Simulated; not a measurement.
# SiNH₂ (quartet): PBE, r2SCAN, PBE0, B3LYP, r2SCAN0 over vertical spin and charge gaps and displaced geometries, cc-pVDZ

Aim: run SiNH₂ (quartet) with these functionals over vertical spin and charge gaps and displaced geometries, and hold them against the top wave-function level at the same points.

Program: an electronic-structure code, Gaussian basis. Level of theory: cc-pVDZ, all electrons in the functionals. These are calculated values, not measurements.

To be run: PBE, r2SCAN, PBE0, B3LYP, r2SCAN0, at charge 0, quartet; charge 0, doublet; charge 0, sextet; charge 1, triplet; charge 1, quintet; displaced geometry v1; displaced geometry v2 (not every functional at every point).

37 further runs of the same task are left out: 10 for a known fault of the program, 13 that didn't finish, 14 set aside as unsound or not needed.

## Step 1: The system

The geometry is a PBE0/def2-TZVP stationary point (not a proven minimum).

4 atoms, charge 0, spin multiplicity 4.

Atoms are counted from 1 here; the program's logs count them from 0.

Bond lengths: Si1–N2 1.803 Å, Si1–H3 1.495 Å, N2–H4 1.024 Å. Angles: N2–Si1–H3 111.4°, Si1–N2–H4 113.2°.

No dispersion term is added. B3LYP takes the VWN-RPA correlation.

The geometry shown and the zero of energy belong to the point charge 0, quartet. The yardstick, UCCSDT(Q), and other wave-function levels (R restricted, U unrestricted, valence and pair active spaces) come from earlier runs.

## Step 2: PBE, charge 0, quartet

The input, in.yaml:

```yaml
crystal:
  periodic: [false, false, false]
  atoms:
    - {symbol: Si, position_ang: [0.009460, -0.103752, 0.602203]}
    - {symbol: N, position_ang: [-0.087242, 0.144329, -1.180713]}
    - {symbol: H, position_ang: [0.265634, 1.182906, 1.319057]}
    - {symbol: H, position_ang: [0.683123, -0.297565, -1.691380]}
basis:
  gaussian: {orbitals: cc-pVDZ}
magnetization: {spin_polarized: true, initial_magnetization: 3}
hamiltonian: {xc: {name: PBE}}
output: {orbitals: {seedname: orbitals}}
```

The run is started by

```console
> dft run in.yaml --threads 1 --pin off --events-out ev --progress --plain --max-ram 2393MiB
```

What it wrote, cut to the lines that bear on the results:

```text
Functional definition: PBE
  name "PBE"
  cite "Perdew, Burke & Ernzerhof, Phys. Rev. Lett. 77, 3865 (1996) doi:10.1103/PhysRevLett.77.3865"
  parent pbe
[...]
552 factors; their error is unknown
[...]
mean field -9389.42114537 eV, -345.0548627142 hartree, gradient 5.5e-5 eV, S^2 3.753653; 3 other end points of the search recorded, 0 dependent functions left out
reference -9389.42117418 eV, -345.0548637729 hartree; 13, 10 occupied and 29, 32 virtual orbitals, 552 factors
Total energy: -9389.42117418 eV, -345.0548637729 hartree
```

Run time: 2.3 s. Hardware: 1 thread of Intel Xeon at 2.50GHz, shared host.

From the report: ⟨S²⟩ of the determinant 3.754 (pure quartet: 3.75).

## Step 3: PBE, charge 0, doublet

in.yaml, as its differences from that of step 2:

```diff
@@ -9,3 +9,3 @@
   gaussian: {orbitals: cc-pVDZ}
-magnetization: {spin_polarized: true, initial_magnetization: 3}
+magnetization: {spin_polarized: true, initial_magnetization: 1}
 hamiltonian: {xc: {name: PBE}}
```

The command is unchanged.

What it wrote, cut to the lines that bear on the results:

```text
Functional definition: PBE
  name "PBE"
  cite "Perdew, Burke & Ernzerhof, Phys. Rev. Lett. 77, 3865 (1996) doi:10.1103/PhysRevLett.77.3865"
  parent pbe
[...]
552 factors; their error is unknown
[...]
mean field -9391.45691916 eV, -345.1296760210 hartree, gradient 4.5e-5 eV, S^2 0.762686; 3 other end points of the search recorded, 0 dependent functions left out
reference -9391.45694726 eV, -345.1296770538 hartree; 12, 11 occupied and 30, 31 virtual orbitals, 552 factors
Total energy: -9391.45694726 eV, -345.1296770538 hartree
```

Run time: 2.5 s. Hardware: 1 thread of Intel Xeon at 2.50GHz, shared host.

From the report: ⟨S²⟩ of the determinant 0.763 (pure doublet: 0.75).

From charge 0, quartet: -46.9 kcal/mol.

## Step 4: PBE, charge 0, sextet

in.yaml, as its differences from that of step 3:

```diff
@@ -9,3 +9,3 @@
   gaussian: {orbitals: cc-pVDZ}
-magnetization: {spin_polarized: true, initial_magnetization: 1}
+magnetization: {spin_polarized: true, initial_magnetization: 5}
 hamiltonian: {xc: {name: PBE}}
```

Launched as before.

What it wrote, cut to the lines that bear on the results:

```text
Functional definition: PBE
  name "PBE"
  cite "Perdew, Burke & Ernzerhof, Phys. Rev. Lett. 77, 3865 (1996) doi:10.1103/PhysRevLett.77.3865"
  parent pbe
[...]
552 factors; their error is unknown
[...]
mean field -9382.65197910 eV, -344.8061004418 hartree, gradient 9.4e-6 eV, S^2 8.752963; 1 other end points of the search recorded, 0 dependent functions left out
reference -9382.65200995 eV, -344.8061015756 hartree; 14, 9 occupied and 28, 33 virtual orbitals, 552 factors
Total energy: -9382.65200995 eV, -344.8061015756 hartree
```

It took 2 s on 1 thread of Intel Xeon at 2.50GHz, shared host.

From the report: ⟨S²⟩ of the determinant 8.753 (pure sextet: 8.75).

From charge 0, quartet: +156.1 kcal/mol.

## Step 5: PBE, charge 1, triplet

in.yaml, as its differences from that of step 4:

```diff
@@ -9,3 +9,4 @@
   gaussian: {orbitals: cc-pVDZ}
-magnetization: {spin_polarized: true, initial_magnetization: 5}
+total_charge: 1
+magnetization: {spin_polarized: true, initial_magnetization: 2}
 hamiltonian: {xc: {name: PBE}}
```

Same command.

What it wrote, cut to the lines that bear on the results:

```text
Functional definition: PBE
  name "PBE"
  cite "Perdew, Burke & Ernzerhof, Phys. Rev. Lett. 77, 3865 (1996) doi:10.1103/PhysRevLett.77.3865"
  parent pbe
[...]
552 factors; their error is unknown
[...]
mean field -9382.08942813 eV, -344.7854270750 hartree, gradient 1.1e-5 eV, S^2 2.009237; 3 other end points of the search recorded, 0 dependent functions left out
reference -9382.08945398 eV, -344.7854280250 hartree; 12, 10 occupied and 30, 32 virtual orbitals, 552 factors
Total energy: -9382.08945398 eV, -344.7854280250 hartree
```

Wall time 2.4 s (1 thread of Intel Xeon at 2.50GHz, shared host).

From the report: ⟨S²⟩ of the determinant 2.009 (pure triplet: 2.00).

From charge 0, quartet: +169.1 kcal/mol.

## Step 6: PBE, charge 1, quintet

in.yaml, as its differences from that of step 5:

```diff
@@ -10,3 +10,3 @@
 total_charge: 1
-magnetization: {spin_polarized: true, initial_magnetization: 2}
+magnetization: {spin_polarized: true, initial_magnetization: 4}
 hamiltonian: {xc: {name: PBE}}
```

Launched as before.

What it wrote, cut to the lines that bear on the results:

```text
Functional definition: PBE
  name "PBE"
  cite "Perdew, Burke & Ernzerhof, Phys. Rev. Lett. 77, 3865 (1996) doi:10.1103/PhysRevLett.77.3865"
  parent pbe
[...]
552 factors; their error is unknown
[...]
mean field -9378.37099548 eV, -344.6487771958 hartree, gradient 1.2e-5 eV, S^2 6.004568; 1 other end points of the search recorded, 0 dependent functions left out
reference -9378.37102464 eV, -344.6487782674 hartree; 13, 9 occupied and 29, 33 virtual orbitals, 552 factors
Total energy: -9378.37102464 eV, -344.6487782674 hartree
```

Wall time 2.2 s (1 thread of Intel Xeon at 2.50GHz, shared host).

From the report: ⟨S²⟩ of the determinant 6.005 (pure quintet: 6.00).

From charge 0, quartet: +254.8 kcal/mol.

## Step 7: PBE, displaced geometry v1

The input, in.yaml:

```yaml
crystal:
  periodic: [false, false, false]
  atoms:
    - {symbol: Si, position_ang: [0.009919, -0.099164, 0.607521]}
    - {symbol: N, position_ang: [-0.087616, 0.132775, -1.186548]}
    - {symbol: H, position_ang: [0.313224, 1.230662, 1.270609]}
    - {symbol: H, position_ang: [0.627936, -0.312624, -1.710026]}
basis:
  gaussian: {orbitals: cc-pVDZ}
magnetization: {spin_polarized: true, initial_magnetization: 3}
hamiltonian: {xc: {name: PBE}}
output: {orbitals: {seedname: orbitals}}
```

The command is unchanged.

What it wrote, cut to the lines that bear on the results:

```text
Functional definition: PBE
  name "PBE"
  cite "Perdew, Burke & Ernzerhof, Phys. Rev. Lett. 77, 3865 (1996) doi:10.1103/PhysRevLett.77.3865"
  parent pbe
[...]
552 factors; their error is unknown
[...]
mean field -9389.38602599 eV, -345.0535721006 hartree, gradient 6.0e-5 eV, S^2 3.753735; 3 other end points of the search recorded, 0 dependent functions left out
reference -9389.38605476 eV, -345.0535731578 hartree; 13, 10 occupied and 29, 32 virtual orbitals, 552 factors
Total energy: -9389.38605476 eV, -345.0535731578 hartree
```

Run time: 2.2 s. Hardware: 1 thread of Intel Xeon at 2.50GHz, shared host.

From the report: ⟨S²⟩ of the determinant 3.754 (pure quartet: 3.75).

From charge 0, quartet: +0.8 kcal/mol.

## Step 8: PBE, displaced geometry v2

The input, in.yaml:

```yaml
crystal:
  periodic: [false, false, false]
  atoms:
    - {symbol: Si, position_ang: [0.063951, -0.104049, 0.597949]}
    - {symbol: N, position_ang: [-0.197626, 0.152405, -1.173373]}
    - {symbol: H, position_ang: [0.231871, 1.158559, 1.318217]}
    - {symbol: H, position_ang: [0.732468, -0.377182, -1.674006]}
basis:
  gaussian: {orbitals: cc-pVDZ}
magnetization: {spin_polarized: true, initial_magnetization: 3}
hamiltonian: {xc: {name: PBE}}
output: {orbitals: {seedname: orbitals}}
```

Same command.

What it wrote, cut to the lines that bear on the results:

```text
Functional definition: PBE
  name "PBE"
  cite "Perdew, Burke & Ernzerhof, Phys. Rev. Lett. 77, 3865 (1996) doi:10.1103/PhysRevLett.77.3865"
  parent pbe
[...]
552 factors; their error is unknown
[...]
mean field -9389.13709578 eV, -345.0444240843 hartree, gradient 3.4e-5 eV, S^2 3.753947; 0 other end points of the search recorded, 0 dependent functions left out
reference -9389.13712445 eV, -345.0444251379 hartree; 13, 10 occupied and 29, 32 virtual orbitals, 552 factors
Total energy: -9389.13712445 eV, -345.0444251379 hartree
```

Run time: 1.6 s. Hardware: 1 thread of Intel Xeon at 2.50GHz, shared host.

From the report: ⟨S²⟩ of the determinant 3.754 (pure quartet: 3.75).

From charge 0, quartet: +6.6 kcal/mol.

## Step 9: r2SCAN, charge 0, quartet

The input, in.yaml:

```yaml
crystal:
  periodic: [false, false, false]
  atoms:
    - {symbol: Si, position_ang: [0.009460, -0.103752, 0.602203]}
    - {symbol: N, position_ang: [-0.087242, 0.144329, -1.180713]}
    - {symbol: H, position_ang: [0.265634, 1.182906, 1.319057]}
    - {symbol: H, position_ang: [0.683123, -0.297565, -1.691380]}
basis:
  gaussian: {orbitals: cc-pVDZ}
magnetization: {spin_polarized: true, initial_magnetization: 3}
hamiltonian: {xc: {name: r2SCAN}}
```

The command is unchanged.

What it wrote, cut to the lines that bear on the results:

```text
Functional definition: r2SCAN
  name "r2SCAN"
  cite "Furness, Kaplan, Ning, Perdew & Sun, J. Phys. Chem. Lett. 11, 8208 (2020) doi:10.1021/acs.jpclett.0c02405"
  cite "Furness, Kaplan, Ning, Perdew & Sun, J. Phys. Chem. Lett. 11, 9248 (2020) doi:10.1021/acs.jpclett.0c03077"
  parent r2scan
[...]
552 factors; their error is unknown
[...]
mean field -9393.95198647 eV, -345.2213680533 hartree, gradient 6.1e-5 eV, S^2 3.757969; 2 other end points of the search recorded, 0 dependent functions left out
reference -9393.95199563 eV, -345.2213683900 hartree; 13, 10 occupied and 29, 32 virtual orbitals, 552 factors
Total energy: -9393.95199563 eV, -345.2213683900 hartree
```

It took 3.9 s on 1 thread of Intel Xeon at 2.50GHz, shared host.

From the report: ⟨S²⟩ of the determinant 3.758 (pure quartet: 3.75).

## Step 10: r2SCAN, charge 0, doublet

in.yaml, as its differences from that of step 9:

```diff
@@ -9,3 +9,4 @@
   gaussian: {orbitals: cc-pVDZ}
-magnetization: {spin_polarized: true, initial_magnetization: 3}
+magnetization: {spin_polarized: true, initial_magnetization: 1}
 hamiltonian: {xc: {name: r2SCAN}}
+output: {forces: true}
```

The command is unchanged.

What it wrote:

```text
Functional definition: r2SCAN
  name "r2SCAN"
  cite "Furness, Kaplan, Ning, Perdew & Sun, J. Phys. Chem. Lett. 11, 8208 (2020) doi:10.1021/acs.jpclett.0c02405"
  cite "Furness, Kaplan, Ning, Perdew & Sun, J. Phys. Chem. Lett. 11, 9248 (2020) doi:10.1021/acs.jpclett.0c03077"
  parent r2scan
  parameter k0 = 0.174
  parameter k1 = 0.065
  parameter a1 = 4.9479
  exchange = r2scan_x(k0 = k0, k1 = k1, a1 = a1)
  correlation = r2scan_c
552 factors; their error is unknown
mean field evaluation 1: about -9384.1408 eV, gradient 4.7e1 eV
mean field evaluation 2: about -9274.7459 eV, gradient 1.1e2 eV
mean field evaluation 4: about -9392.4021 eV, gradient 2.2e1 eV
mean field evaluation 8: about -9395.6670 eV, gradient 1.8e-1 eV
mean field evaluation 16: about -9395.6553 eV, gradient 5.6e-3 eV
mean field -9395.65529394 eV, -345.2839634485 hartree, gradient 4.9e-5 eV, S^2 0.794477; 2 other end points of the search recorded, 0 dependent functions left out
the calculation of the forces begins
reference -9395.65530256 eV, -345.2839637650 hartree; 12, 11 occupied and 30, 31 virtual orbitals, 552 factors
Total energy: -9395.65530256 eV, -345.2839637650 hartree
Atom 0 at     0.009460    -0.103752     0.602203 Å, force    -0.127456    -0.696318    -3.033859 eV/Å
Atom 1 at    -0.087242     0.144329    -1.180713 Å, force     0.344851     0.302491     3.376928 eV/Å
Atom 2 at     0.265634     1.182906     1.319057 Å, force    -0.152426     0.800097     0.041743 eV/Å
Atom 3 at     0.683123    -0.297565    -1.691380 Å, force    -0.064969    -0.406270    -0.384812 eV/Å
Dipole moment:     0.252131    -0.029697     0.163243 e Å
```

It took 5 s on 1 thread of Intel Xeon at 2.50GHz, shared host.

From the report: ⟨S²⟩ of the determinant 0.794 (pure doublet: 0.75).

From charge 0, quartet: -39.3 kcal/mol.

## Step 11: r2SCAN, charge 0, sextet

in.yaml, as its differences from that of step 10:

```diff
@@ -9,3 +9,3 @@
   gaussian: {orbitals: cc-pVDZ}
-magnetization: {spin_polarized: true, initial_magnetization: 1}
+magnetization: {spin_polarized: true, initial_magnetization: 5}
 hamiltonian: {xc: {name: r2SCAN}}
```

Launched as before.

What it wrote:

```text
Functional definition: r2SCAN
  name "r2SCAN"
  cite "Furness, Kaplan, Ning, Perdew & Sun, J. Phys. Chem. Lett. 11, 8208 (2020) doi:10.1021/acs.jpclett.0c02405"
  cite "Furness, Kaplan, Ning, Perdew & Sun, J. Phys. Chem. Lett. 11, 9248 (2020) doi:10.1021/acs.jpclett.0c03077"
  parent r2scan
  parameter k0 = 0.174
  parameter k1 = 0.065
  parameter a1 = 4.9479
  exchange = r2scan_x(k0 = k0, k1 = k1, a1 = a1)
  correlation = r2scan_c
552 factors; their error is unknown
mean field evaluation 1: about -9386.2049 eV, gradient 1.2e1 eV
mean field evaluation 2: about -9386.3088 eV, gradient 1.0e1 eV
mean field evaluation 4: about -9387.1826 eV, gradient 1.6e0 eV
mean field evaluation 8: about -9387.2034 eV, gradient 7.2e-2 eV
mean field evaluation 16: about -9387.1899 eV, gradient 2.2e-4 eV
mean field -9387.18986024 eV, -344.9728644978 hartree, gradient 6.8e-5 eV, S^2 8.756189; 0 other end points of the search recorded, 0 dependent functions left out
the calculation of the forces begins
reference -9387.18987018 eV, -344.9728648633 hartree; 14, 9 occupied and 28, 33 virtual orbitals, 552 factors
Total energy: -9387.18987018 eV, -344.9728648633 hartree
Atom 0 at     0.009460    -0.103752     0.602203 Å, force    -0.590463    -0.294738     5.929175 eV/Å
Atom 1 at    -0.087242     0.144329    -1.180713 Å, force    -1.616290     0.797021    -3.491994 eV/Å
Atom 2 at     0.265634     1.182906     1.319057 Å, force     0.261224     0.063456     0.213422 eV/Å
Atom 3 at     0.683123    -0.297565    -1.691380 Å, force     1.945529    -0.565739    -2.650604 eV/Å
Dipole moment:    -0.033794     0.057166    -0.422723 e Å
```

Wall time 4.1 s (1 thread of Intel Xeon at 2.50GHz, shared host).

From the report: ⟨S²⟩ of the determinant 8.756 (pure sextet: 8.75).

From charge 0, quartet: +155.9 kcal/mol.

## Step 12: r2SCAN, charge 1, triplet

in.yaml, as its differences from that of step 11:

```diff
@@ -9,4 +9,4 @@
   gaussian: {orbitals: cc-pVDZ}
-magnetization: {spin_polarized: true, initial_magnetization: 5}
+total_charge: 1
+magnetization: {spin_polarized: true, initial_magnetization: 2}
 hamiltonian: {xc: {name: r2SCAN}}
-output: {forces: true}
```

Same command.

What it wrote, cut to the lines that bear on the results:

```text
Functional definition: r2SCAN
  name "r2SCAN"
  cite "Furness, Kaplan, Ning, Perdew & Sun, J. Phys. Chem. Lett. 11, 8208 (2020) doi:10.1021/acs.jpclett.0c02405"
  cite "Furness, Kaplan, Ning, Perdew & Sun, J. Phys. Chem. Lett. 11, 9248 (2020) doi:10.1021/acs.jpclett.0c03077"
  parent r2scan
[...]
552 factors; their error is unknown
[...]
mean field -9386.43178518 eV, -344.9450057533 hartree, gradient 5.6e-5 eV, S^2 2.020243; 2 other end points of the search recorded, 0 dependent functions left out
reference -9386.43179404 eV, -344.9450060791 hartree; 12, 10 occupied and 30, 32 virtual orbitals, 552 factors
Total energy: -9386.43179404 eV, -344.9450060791 hartree
```

Wall time 4.6 s (1 thread of Intel Xeon at 2.50GHz, shared host).

From the report: ⟨S²⟩ of the determinant 2.020 (pure triplet: 2.00).

From charge 0, quartet: +173.4 kcal/mol.

## Step 13: r2SCAN, charge 1, quintet

in.yaml, as its differences from that of step 12:

```diff
@@ -10,3 +10,4 @@
 total_charge: 1
-magnetization: {spin_polarized: true, initial_magnetization: 2}
+magnetization: {spin_polarized: true, initial_magnetization: 4}
 hamiltonian: {xc: {name: r2SCAN}}
+output: {forces: true}
```

The command is unchanged.

What it wrote:

```text
Functional definition: r2SCAN
  name "r2SCAN"
  cite "Furness, Kaplan, Ning, Perdew & Sun, J. Phys. Chem. Lett. 11, 8208 (2020) doi:10.1021/acs.jpclett.0c02405"
  cite "Furness, Kaplan, Ning, Perdew & Sun, J. Phys. Chem. Lett. 11, 9248 (2020) doi:10.1021/acs.jpclett.0c03077"
  parent r2scan
  parameter k0 = 0.174
  parameter k1 = 0.065
  parameter a1 = 4.9479
  exchange = r2scan_x(k0 = k0, k1 = k1, a1 = a1)
  correlation = r2scan_c
552 factors; their error is unknown
mean field evaluation 1: about -9372.0461 eV, gradient 4.4e1 eV
mean field evaluation 2: about -9318.8854 eV, gradient 9.0e1 eV
mean field evaluation 4: about -9382.6576 eV, gradient 6.4e0 eV
mean field evaluation 8: about -9382.9710 eV, gradient 1.4e-1 eV
mean field evaluation 16: about -9382.9567 eV, gradient 1.2e-4 eV
mean field -9382.95666459 eV, -344.8172974273 hartree, gradient 2.5e-5 eV, S^2 6.008949; 0 other end points of the search recorded, 0 dependent functions left out
the calculation of the forces begins
reference -9382.95667418 eV, -344.8172977796 hartree; 13, 9 occupied and 29, 33 virtual orbitals, 552 factors
Total energy: -9382.95667418 eV, -344.8172977796 hartree
Atom 0 at     0.009460    -0.103752     0.602203 Å, force    -0.766658    -0.623326     3.957129 eV/Å
Atom 1 at    -0.087242     0.144329    -1.180713 Å, force     0.063092    -0.057854    -2.325623 eV/Å
Atom 2 at     0.265634     1.182906     1.319057 Å, force     0.287602     0.381816    -0.033117 eV/Å
Atom 3 at     0.683123    -0.297565    -1.691380 Å, force     0.415964     0.299364    -1.598389 eV/Å
Dipole moment:     0.173446    -0.034361    -0.415145 e Å
```

Wall time 4.6 s (1 thread of Intel Xeon at 2.50GHz, shared host).

From the report: ⟨S²⟩ of the determinant 6.009 (pure quintet: 6.00).

From charge 0, quartet: +253.6 kcal/mol.

## Step 14: r2SCAN, displaced geometry v1

The input, in.yaml:

```yaml
crystal:
  periodic: [false, false, false]
  atoms:
    - {symbol: Si, position_ang: [0.009919, -0.099164, 0.607521]}
    - {symbol: N, position_ang: [-0.087616, 0.132775, -1.186548]}
    - {symbol: H, position_ang: [0.313224, 1.230662, 1.270609]}
    - {symbol: H, position_ang: [0.627936, -0.312624, -1.710026]}
basis:
  gaussian: {orbitals: cc-pVDZ}
magnetization: {spin_polarized: true, initial_magnetization: 3}
hamiltonian: {xc: {name: r2SCAN}}
```

Same command.

What it wrote, cut to the lines that bear on the results:

```text
Functional definition: r2SCAN
  name "r2SCAN"
  cite "Furness, Kaplan, Ning, Perdew & Sun, J. Phys. Chem. Lett. 11, 8208 (2020) doi:10.1021/acs.jpclett.0c02405"
  cite "Furness, Kaplan, Ning, Perdew & Sun, J. Phys. Chem. Lett. 11, 9248 (2020) doi:10.1021/acs.jpclett.0c03077"
  parent r2scan
[...]
552 factors; their error is unknown
[...]
mean field -9393.91869812 eV, -345.2201447292 hartree, gradient 9.8e-6 eV, S^2 3.758203; 2 other end points of the search recorded, 0 dependent functions left out
reference -9393.91870727 eV, -345.2201450653 hartree; 13, 10 occupied and 29, 32 virtual orbitals, 552 factors
Total energy: -9393.91870727 eV, -345.2201450653 hartree
```

Run time: 4.1 s. Hardware: 1 thread of Intel Xeon at 2.50GHz, shared host.

From the report: ⟨S²⟩ of the determinant 3.758 (pure quartet: 3.75).

From charge 0, quartet: +0.8 kcal/mol.

## Step 15: r2SCAN, displaced geometry v2

The input, in.yaml:

```yaml
crystal:
  periodic: [false, false, false]
  atoms:
    - {symbol: Si, position_ang: [0.063951, -0.104049, 0.597949]}
    - {symbol: N, position_ang: [-0.197626, 0.152405, -1.173373]}
    - {symbol: H, position_ang: [0.231871, 1.158559, 1.318217]}
    - {symbol: H, position_ang: [0.732468, -0.377182, -1.674006]}
basis:
  gaussian: {orbitals: cc-pVDZ}
magnetization: {spin_polarized: true, initial_magnetization: 3}
hamiltonian: {xc: {name: r2SCAN}}
output: {forces: true}
```

Same command.

What it wrote:

```text
Functional definition: r2SCAN
  name "r2SCAN"
  cite "Furness, Kaplan, Ning, Perdew & Sun, J. Phys. Chem. Lett. 11, 8208 (2020) doi:10.1021/acs.jpclett.0c02405"
  cite "Furness, Kaplan, Ning, Perdew & Sun, J. Phys. Chem. Lett. 11, 9248 (2020) doi:10.1021/acs.jpclett.0c03077"
  parent r2scan
  parameter k0 = 0.174
  parameter k1 = 0.065
  parameter a1 = 4.9479
  exchange = r2scan_x(k0 = k0, k1 = k1, a1 = a1)
  correlation = r2scan_c
552 factors; their error is unknown
mean field evaluation 1: about -9391.3944 eV, gradient 2.1e1 eV
mean field evaluation 2: about -9382.6719 eV, gradient 4.3e1 eV
mean field evaluation 4: about -9393.6164 eV, gradient 1.2e0 eV
mean field evaluation 8: about -9393.6156 eV, gradient 2.1e-2 eV
mean field evaluation 16: about -9393.6156 eV, gradient 2.3e-4 eV
mean field -9393.61559152 eV, -345.2090057668 hartree, gradient 2.2e-5 eV, S^2 3.758361; 0 other end points of the search recorded, 0 dependent functions left out
the calculation of the forces begins
reference -9393.61560087 eV, -345.2090061107 hartree; 13, 10 occupied and 29, 32 virtual orbitals, 552 factors
Total energy: -9393.61560087 eV, -345.2090061107 hartree
Atom 0 at     0.063951    -0.104049     0.597949 Å, force    -0.106141    -0.789497     0.638964 eV/Å
Atom 1 at    -0.197626     0.152405    -1.173373 Å, force     2.858758    -1.600535    -2.310267 eV/Å
Atom 2 at     0.231871     1.158559     1.318217 Å, force     0.114811     0.709452     0.375600 eV/Å
Atom 3 at     0.732468    -0.377182    -1.674006 Å, force    -2.867429     1.680579     1.295703 eV/Å
Dipole moment:     0.202454    -0.165013    -0.052735 e Å
```

Run time: 3.8 s. Hardware: 1 thread of Intel Xeon at 2.50GHz, shared host.

From the report: ⟨S²⟩ of the determinant 3.758 (pure quartet: 3.75).

From charge 0, quartet: +7.8 kcal/mol.

(Part 1 of 3 ends here.)
